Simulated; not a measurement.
**C₃H₃NO: trial inputs and their diagnosis**

Aim: try 3 inputs for C₃H₃NO as typed, read how each ends, and find what has to change.

The runs use an electronic-structure code, Gaussian basis; the settings change from run to run.

1 further run of the same task is left out (it didn't finish).

## 1. The molecule

An earlier PBE0-D4 in a triple-zeta def2 set relaxation fixed the geometry.

SMILES `C1=COCN=1`, 8 atoms, charge 0, spin multiplicity 1.

Atoms are counted from 1 here; the program's logs count them from 0.

Bond lengths: C1–C2 1.469 Å, C1–N5 1.329 Å, C2–O3 1.280 Å, C2–H6 1.088 Å, O3–C4 1.472 Å, C4–N5 1.397 Å, C4–H7 1.094 Å, C4–H8 1.094 Å. Angles: C2–C1–N5 101.0°, C1–C2–O3 116.6°, C1–C2–H6 128.5°, O3–C2–H6 114.9°, C2–O3–C4 102.9°, O3–C4–N5 106.6°, O3–C4–H7 106.1°, O3–C4–H8 106.1°, N5–C4–H7 113.6°, N5–C4–H8 113.6°, H7–C4–H8 110.1°, C1–N5–C4 112.9°.

## 2. Try 1

Contents of in.yaml:

```yaml
crystal:
  periodic: [false, false, false]
  atoms:
    - {symbol: C, position_ang: [-0.223799, 2.892829, -1.538640]}
    - {symbol: C, position_ang: [0.683071, 1.862150, 1.567206]}
    - {symbol: O, position_ang: [0.622715, -1.283880, 2.249229]}
    - {symbol: C, position_ang: [-0.275948, -2.161101, -0.599152]}
    - {symbol: N, position_ang: [-0.517806, 0.985127, -2.640487]}
    - {symbol: H, position_ang: [1.605567, 3.805548, 3.934551]}
    - {symbol: H, position_ang: [1.565212, -3.529830, -1.570398]}
    - {symbol: H, position_ang: [-2.271786, -3.141223, -0.208294]}
basis:
  gaussian: {orbitals: ANO-RCC-VTZP, final_grid: {core_spheres: 20, valence_spheres: 16, degree: 47}}
hamiltonian: {xc: {name: wB97X}}
scf: {lower_state_search: off}
output: {forces: true}
```

On the command line:

```sh
$ dft run in.yaml --threads 2 --pin off --events-out ev --progress --plain --max-ram 4352MiB
```

Log, shortened:

```text
Functional definition: wB97X
  name "wB97X"
  cite "Chai & Head-Gordon, J. Chem. Phys. 128, 084106 (2008) doi:10.1063/1.2834918"
  cite "Becke, J. Chem. Phys. 107, 8554 (1997) doi:10.1063/1.475007"
[...]
  # The coefficients of nought are those of the uniform gas.
[...]
      + exact_x_lr(omega)
[...]
      + integral(e_c_pw_opposite_spin*poly(b97_u_opposite, 1, cos1, cos2, cos3, cos4))
[...]
1239 factors; their error is unknown
312 factors; integrals over basis functions are off by at most 7.1e-5 eV
[...]
mean field -6652.20938686 eV, -244.4641859375 hartree, gradient 2.2e-6 eV, S^2 0.000000; 0 other end points of the search recorded, 0 dependent functions left out
[...]
reference -6652.20929756 eV, -244.4641826560 hartree; 18, 18 occupied and 174, 174 virtual orbitals, 1239 factors
Total energy: -6652.20929756 eV, -244.4641826560 hartree
Relativity: scalar
Atom 0 at    -0.223799     2.892829    -1.538640 Å, force    -0.368231    -4.894834    -1.498525 eV/Å
Atom 1 at     0.683071     1.862150     1.567206 Å, force     0.001278     0.446165    -0.151578 eV/Å
Atom 2 at     0.622715    -1.283880     2.249229 Å, force    -0.050659     0.472601    -0.303742 eV/Å
Atom 3 at    -0.275948    -2.161101    -0.599152 Å, force    -0.746910    -2.047541    -0.282362 eV/Å
Atom 4 at    -0.517806     0.985127    -2.640487 Å, force     0.787383     4.605308     2.929944 eV/Å
Atom 5 at     1.605567     3.805548     3.934551 Å, force    -0.437651    -0.825662    -1.151631 eV/Å
Atom 6 at     1.565212    -3.529830    -1.570398 Å, force    -2.015590     1.172512     1.032744 eV/Å
Atom 7 at    -2.271786    -3.141223    -0.208294 Å, force     2.830381     1.071450    -0.574850 eV/Å
Dipole moment:    -0.080142     0.680196    -0.127602 e Å
Checks for a lower state left out: stability, starts, cluster_reference, orbital_swaps, neighbouring_geometries, increment
```

Run time: 16 s. Hardware: 2 threads of Arm Neoverse V1, shared host; peak memory 0.62 GiB.

What is wrong: It ended without an error, which proves nothing about the input. The geometry is stretched to more than twice its size. The shortest distance is 2.22 Å (C1–N5), against 1.09 Å in the relaxed molecule. Its coordinates are also moved off the relaxed structure. Its energy is no property of the relaxed molecule. To mend it, use the relaxed coordinates.

## 3. Try 2

Contents of in.yaml:

```yaml
crystal:
  periodic: [false, false, false]
  atoms:
    - {symbol: C, position_ang: [-0.098051, 1.395725, -0.637732]}
    - {symbol: C, position_ang: [0.226900, 0.937733, 0.719163]}
    - {symbol: O, position_ang: [0.231098, -0.327687, 0.911954]}
    - {symbol: C, position_ang: [-0.120206, -0.863883, -0.412768]}
    - {symbol: N, position_ang: [-0.293427, 0.236122, -1.255848]}
    - {symbol: H, position_ang: [0.467880, 1.534824, 1.595811]}
    - {symbol: H, position_ang: [0.708414, -1.515609, -0.706292]}
    - {symbol: H, position_ang: [-1.030408, -1.454325, -0.269890]}
basis:
  gaussian: {orbitals: cc-pVDZ, point_charges: [{charge: 0.50, position_ang: [5.192, 0.349, -0.966]}]}
total_charge: 4
hamiltonian: {xc: {name: SPW92}}
accuracy: high
```

The command is unchanged.

Log, shortened:

```text
Functional definition: SPW92
  name "SPW92"
  cite "Dirac, Proc. Camb. Phil. Soc. 26, 376 (1930) doi:10.1017/S0305004100016108"
  cite "Slater, Phys. Rev. 81, 385 (1951) doi:10.1103/PhysRev.81.385"
  cite "Perdew & Wang, Phys. Rev. B 45, 13244 (1992) doi:10.1103/PhysRevB.45.13244"
[...]
2043 factors; integrals over basis functions are off by at most 3.4e-9 eV
[...]
mean field -6544.92517567 eV, -240.5215638963 hartree, gradient 7.4e-8 eV, S^2 0.000000; 12 other end points of the search recorded, 0 dependent functions left out
reference -6544.92517798 eV, -240.5215639810 hartree; 16, 16 occupied and 69, 69 virtual orbitals, 2043 factors
Total energy: -6544.92517798 eV, -240.5215639810 hartree
```

Wall time 6.5 s (2 threads of Arm Neoverse V1, shared host).

What is wrong: It ended without an error, which proves nothing about the input. The charge is far from anything that the molecule holds. It asks for charge +4; the species has 0. Its energy belongs to another ion. Fix: type the charge that the molecule really has, and remove the point charge.

## 4. Try 3

Contents of in.yaml:

```yaml
crystal:
  periodic: [false, false, false]
  atoms:
    - {symbol: C, position_ang: [-0.098051, 1.395725, -0.637732]}
    - {symbol: C, position_ang: [0.231098, -0.327687, 0.961954]}
    - {symbol: O, position_ang: [0.231098, -0.327687, 0.911954]}
    - {symbol: C, position_ang: [-0.120206, -0.863883, -0.412768]}
    - {symbol: N, position_ang: [-0.293427, 0.236122, -1.255848]}
    - {symbol: H, position_ang: [0.467880, 1.534824, 1.595811]}
    - {symbol: H, position_ang: [0.708414, -1.515609, -0.706292]}
    - {symbol: H, position_ang: [-1.030408, -1.454325, -0.269890]}
basis:
  gaussian: {orbitals: def2-mTZVP, fitting: {mean_field: def2-universal-jkfit}}
hamiltonian: {xc: {name: BHLYP}}
```

Launched as before.

Log:

```text
Functional definition: BHLYP
  name "BHLYP"
  cite "Becke, J. Chem. Phys. 98, 1372 (1993) doi:10.1063/1.464304"
  cite "Becke, Phys. Rev. A 38, 3098 (1988) doi:10.1103/PhysRevA.38.3098"
  cite "Lee, Yang & Parr, Phys. Rev. B 37, 785 (1988) doi:10.1103/PhysRevB.37.785"
  parameter a = 0.5
  exchange = (1 - a)*b88_x + a*exact_x
  correlation = lyp_c
433 factors; integrals over basis functions are off by at most 9.4e-1 eV
mean field evaluation 1: about 3475.7477 eV, gradient 1.7e2 eV
mean field evaluation 2: about 3470.9173 eV, gradient 8.6e1 eV
mean field evaluation 4: about 3457.4638 eV, gradient 6.4e0 eV
mean field evaluation 8: about 3457.4457 eV, gradient 8.6e-1 eV
mean field evaluation 16: about 3457.4452 eV, gradient 2.2e-4 eV
mean field 3457.44520011 eV, 127.0587675634 hartree, gradient 7.9e-5 eV, S^2 0.000000; 0 other end points of the search recorded, 0 dependent functions left out
reference 3457.44504553 eV, 127.0587618827 hartree; 18, 18 occupied and 91, 91 virtual orbitals, 433 factors
Total energy: 3457.44504553 eV, 127.0587618827 hartree
```

Run time: 1.3 s. Hardware: 2 threads of Arm Neoverse V1, shared host.

**Diagnosis.** The run converged, but a converged run isn't a right one. One atom was put on top of another. The shortest distance is 0.05 Å (C2–O3), against 1.09 Å in the relaxed molecule. Its energy is no property of the relaxed molecule. To mend it, restore the atom's position.

## 5. How the tries ended

```
try               level      ended                                                    cause   time
  1  wB97X/ANO-RCC-VTZP  converged    the geometry is stretched to more than twice its size   16 s
  2       SPW92/cc-pVDZ  converged  the charge is far from anything that the molecule holds  6.5 s
  3    BHLYP/def2-mTZVP  converged                       one atom was put on top of another  1.3 s
```

In words: 3 converged. The dangerous case is the input that converges on a wrong geometry, charge, spin, basis or grid: often only a look at the input shows it.
